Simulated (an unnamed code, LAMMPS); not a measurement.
Electronic dielectric constant ε∞ of cubic perovskite KTaO₃: levels of theory against measurement

Reference value: 4.59 (measured, 300 K, copied from a table, unchecked, long-wavelength limit of the electronic terms of a dispersion formula fitted to measured refractive indices over 0.4-1.06 um; lattice terms left out; as tabulated in Fujii and Sakudo (1976), doi:10.1143/jpsj.41.888).

Task: What do ionic model exner1995, LDA, PBE, PBEsol, r²SCAN give, and how far is each from the reference?

Result: 
```json
[
 {"level (code)": "ionic model exner1995 (shell model, LAMMPS)", "value": "4.38", "cell (Å³/atom)": "12.29", "difference (%)": "-4.6"},
 {"level (code)": "LDA (unnamed code)", "value": "5.45 ± 0.01", "cell (Å³/atom)": "12.35", "difference (%)": "+18.7"},
 {"level (code)": "PBE (unnamed code)", "value": "5.41 ± 0.02", "cell (Å³/atom)": "13.04", "difference (%)": "+17.9"},
 {"level (code)": "PBEsol (unnamed code)", "value": "5.46 ± 0.02", "cell (Å³/atom)": "12.66", "difference (%)": "+19.0"},
 {"level (code)": "r²SCAN (unnamed code)", "value": "4.90", "cell (Å³/atom)": "12.71", "difference (%)": "+6.8"}
]
```

Once the reference is moved by up to 10.0 % (a margin picked here for doubts on the reference and the settings, and for temperature and zero-point motion) and values within 1.7 % count as equal, the nearest can be ionic model exner1995 (-4.6 %) or r²SCAN (+6.8 %).

The measured value isn't corrected to a static lattice, so vibrations enter the comparison.  Density-functional levels without +SOC have no spin–orbit coupling. A ± on a computed value is a rough bar: the spread of its extrapolation, a floor set from checks against published values, or a statistical error. Each level is taken at its own relaxed cell, held cubic as in the measured crystal; under PBE and r²SCAN this cubic structure is a saddle, with an imaginary polar mode at Γ. Cutoffs and k meshes differ between the levels. The unnamed code's density-functional and Hartree–Fock values are scalar-relativistic unless marked +SOC, with PAW data made under PBE.

Empirical potentials (ionic model exner1995) are fitted to chosen data: where that held the value shown, agreement is built in, and what lay outside the fit can be far off.

Differences are worked out from the printed values.

The unnamed code is a quantum-chemistry and plane-wave program.
